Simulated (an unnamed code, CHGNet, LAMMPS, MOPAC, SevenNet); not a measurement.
**Ladder of methods for the polycrystal shear modulus of rutile SnO₂**

Reference value: 102 GPa (measured, temperature not stated, no zero-point or thermal correction, Hill average of measured single-crystal constants; as tabulated in Oses et al. (2018), arXiv:1811.08464).

```csv
level (code),value (GPa),cell (Å³/atom)
"ionic model lewis1985b (shell model, LAMMPS)",88.3,12.30
"ionic model woodley1999 (rigid ions, LAMMPS)",172,11.91
PM7 semi-empirical Hartree-Fock (MOPAC) (MOPAC),…,11.47
CHGNet 0.3.0 (CHGNet),54.7,12.59
SevenNet-0 (SevenNet),77.3,12.60
LDA (unnamed code),…,11.86
PBE (unnamed code),…,12.58
PBEsol (unnamed code),88.2,12.18
r²SCAN (unnamed code),98.3,12.09
```

Question: Fill in the missing entries.

Answer: 
- PM7 semi-empirical Hartree-Fock (MOPAC) (MOPAC), value (GPa): 63.5
- LDA (unnamed code), value (GPa): 92.6
- PBE (unnamed code), value (GPa): 84.3

Differences against the reference: ionic model lewis1985b -13.4 %, ionic model woodley1999 +69 %, PM7 semi-empirical Hartree-Fock (MOPAC) -38 %, CHGNet 0.3.0 -46 %, SevenNet-0 -24 %, LDA -9.2 %, PBE -17.4 %, PBEsol -13.5 %, r²SCAN -3.6 %.

Leaving aside ionic model lewis1985b, ionic model woodley1999, which can be fitted to such values or carry a doubt: The reference's temperature isn't stated, so close values are not ranked against it. Off by more than 25 % (a bound picked here): PM7 semi-empirical Hartree-Fock (MOPAC) (-38 %), CHGNet 0.3.0 (-46 %).

The measured value isn't corrected to a static lattice, so vibrations enter the comparison. A static lattice is as a rule stiffer than a warm one, by over a tenth in soft solids.  PM7 semi-empirical Hartree-Fock (MOPAC): the method was fitted mainly to molecules. PM7 semi-empirical Hartree-Fock (MOPAC): the run uses a supercell at the zone centre in place of a k mesh. Each level is taken at its own relaxed cell. Cutoffs differ between the levels. The unnamed code's density-functional and Hartree–Fock values are scalar-relativistic unless marked +SOC, with PAW data made under PBE.

Empirical potentials (ionic model lewis1985b, ionic model woodley1999) are fitted to chosen data, which need not cover the solid at hand: agreement can be built in, and what lay outside the fit can be far off. Machine-learned potentials (CHGNet 0.3.0, SevenNet-0) are trained on DFT data, which may include these solids.

Differences are worked out from the printed values.
